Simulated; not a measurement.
We consider hcp Co, described by RPBE (plane waves, PAW).

Numerical settings: plane-wave cutoff 520 eV, 30×30×16 k mesh (along the axes of the cell as run), Fermi–Dirac smearing 0.04 eV (set by the program), spin-polarised with parallel moments, scalar-relativistic PAW data made under PBE.

Computed at the level's own relaxed cell.

Elastic tensor (GPa, Voigt notation, ions relaxed):

```
  319.5   156.6   100.1     0.0     0.0     0.0
  156.6   319.5   100.1     0.0     0.0     0.0
  100.1   100.1   367.2     0.0     0.0     0.0
    0.0     0.0     0.0    89.0     0.0     0.0
    0.0     0.0     0.0     0.0    89.0     0.0
    0.0     0.0     0.0     0.0     0.0    81.4
```

### Question
Work out the Voigt, Reuss and Hill averages of the bulk and shear moduli, Young's modulus and Poisson's ratio from the printed constants.

### Answer
K_V = [C11 + C22 + C33 + 2(C12 + C13 + C23)]/9 = [1006.2 + 2 × 356.8]/9 = 191.1 GPa. G_V = [1006.2 − 356.8 + 3 × 259.4]/15 = 95.2 GPa. From the compliances S = C⁻¹, K_R = 191.1 and G_R = 91.8 GPa. Hill means: K = 191.1, G = 93.5 GPa. E = 9KG/(3K + G) = 241 GPa, ν = (3K − 2G)/(6K + 2G) = 0.29, K/G = 2.04.

Measured, for comparison: elastic constant C11 306 GPa, elastic constant C12 165 GPa, elastic constant C44 75 GPa, elastic constant C33 357 GPa, elastic constant C13 102 GPa (temperature not stated, no zero-point or thermal correction; as tabulated in Steinle-Neumann et al. (1999), arXiv:cond-mat/9904431). Computed less measured: elastic constant C11 +4 %, elastic constant C12 -5 %, elastic constant C44 +19 %, elastic constant C33 +3 %, elastic constant C13 -2 %. A static lattice is as a rule a little smaller and stiffer than an uncorrected measurement, which would narrow the differences in C11, C33 and C44 and widen misses of the other sign.

The computed numbers hold no vibrational or temperature effects.
